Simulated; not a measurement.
We consider antifluorite Mg2Sn, described by r²SCAN (plane waves, PAW).

Run with plane-wave cutoff 560 eV, 10×10×10 k mesh, Fermi–Dirac smearing 0.01 eV, scalar-relativistic PAW data made under PBE.

Cell (relaxed at this level):

```cif
data_Mg2Sn
_chemical_formula_sum 'Mg2 Sn1'
_space_group_name_H-M_alt 'P 1'
_space_group_IT_number 1
_cell_length_a 4.78089
_cell_length_b 4.78089
_cell_length_c 4.78089
_cell_angle_alpha 60.000
_cell_angle_beta 60.000
_cell_angle_gamma 60.000
loop_
_space_group_symop_operation_xyz
  'x, y, z'
loop_
_atom_site_label
_atom_site_type_symbol
_atom_site_fract_x
_atom_site_fract_y
_atom_site_fract_z
_atom_site_occupancy
Mg1 Mg 0.25000 0.25000 0.25000 1
Mg2 Mg 0.75000 0.75000 0.75000 1
Sn1 Sn 0.00000 0.00000 0.00000 1
```

Problem. Predict the bulk modulus B0, band gap, smallest direct gap on the k points sampled and pressure derivative B′ of the bulk modulus.

Solution. 
* **bulk modulus B0**: 46.0 GPa
* **band gap**: 0.20 eV
* **smallest direct gap on the k points sampled**: 2.01 eV
* **pressure derivative B′ of the bulk modulus**: 4.1

Measured, for comparison: band gap 0.36 eV (temperature not stated, not corrected to a static lattice, indirect, Γ–X; as tabulated in Ryu et al. (2019), arXiv:1905.06140).

Spin–orbit coupling is not included.

The computed numbers hold no vibrational or temperature effects.

The result took roughly 90 core-seconds.
